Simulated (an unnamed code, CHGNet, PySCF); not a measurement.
Ladder of methods for the cohesive energy of diamond-structure Si

Reference value: 4.68 ± 0.08 eV/atom (measured, from 0 K enthalpies of formation; zero-point vibration energy (9/8 kB θD) added; as tabulated in Csonka et al. (2009), arXiv:0903.4037).

```csv
level (code),value (eV/atom),cell (Å³/atom),error (eV/atom)
CHGNet-r²SCAN,4.59,20.14,-0.09
PBE (PySCF),4.49 ± 0.07,20.59,-0.19
HSE06 (unnamed code),4.58,20.12,-0.10
Hartree–Fock (PySCF),3.11 ± 0.1,20.87,-1.57
MP2 (PySCF),5.17 ± 0.1,19.72,+0.49
```

Leaving aside CHGNet-r²SCAN (doubt noted below): Closest of the ranked levels: HSE06 (-0.10 eV/atom). Among them Hartree–Fock (-1.57 eV/atom) misses by most. Within 0.3 eV/atom: PBE, HSE06.

Published values of wave-function and many-body methods: 4.15 eV/atom (published CCSD value, static lattice, TZVP, extrapolated in k, at the 300 K lattice constant; McClain et al. (2017), arXiv:1701.04832).

A ± on a computed value is a rough bar: the spread of its extrapolation, a floor set from checks against published values, or a statistical error. CHGNet-r²SCAN: free atoms can lie outside what these potentials were trained on. Each level is taken at its own relaxed cell. The unnamed code's density-functional and Hartree–Fock values are scalar-relativistic unless marked +SOC, with PAW data made under PBE.

Machine-learned potentials (CHGNet-r²SCAN) are trained on DFT data: a solid inside that data is no test of them.

Differences are worked out from the printed values.

The unnamed code is a quantum-chemistry and plane-wave program.
